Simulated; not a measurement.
Zinc-blende ZnTe, treated with r²SCAN (PAW).

Numerical settings: plane-wave cutoff 560 eV, 10×10×10 k mesh, Fermi–Dirac smearing 0.01 eV, scalar-relativistic PAW data made under PBE.

The direct gap at Γ against volume; x = 100 ln(V/28.562 Å³). One gap is withheld.

```tsv
V (Å³/atom)	x	gap (eV)
26.848	-6.19	2.110
27.420	-4.08	1.999
27.991	-2.02	1.893
28.562	0.00	1.790
29.133	1.98	1.691
29.705	3.92	1.596
30.276	5.83	?
```

Fit a straight line to the rows shown, give the volume deformation potential and predict the withheld gap.

Means of the 6 rows: x̄ = -1.065, ȳ = 1.8465 eV. Σ(x − x̄)(y − ȳ) = -3.6370 and Σ(x − x̄)² = 71.524, so the slope is -0.0509 eV per unit of x, and dE_g/d ln V = -5.1 eV. At x = 5.83: 1.8465 + (-0.0509) × (5.83 − (-1.065)) = 1.496 eV. The run gives 1.505 eV, 0.009 eV above the line, as the curve bends the same way over all rows.

Measured, for comparison: band gap 2.43 eV (zero-point renormalisation of 40 meV (experimental, the table's column) added back here, direct; inputs from Miglio et al. (2020), arXiv:2011.12765).

Spin–orbit coupling is not included; with these elements it can move the gap by several tenths of an eV or more.

The program is a first-principles code.
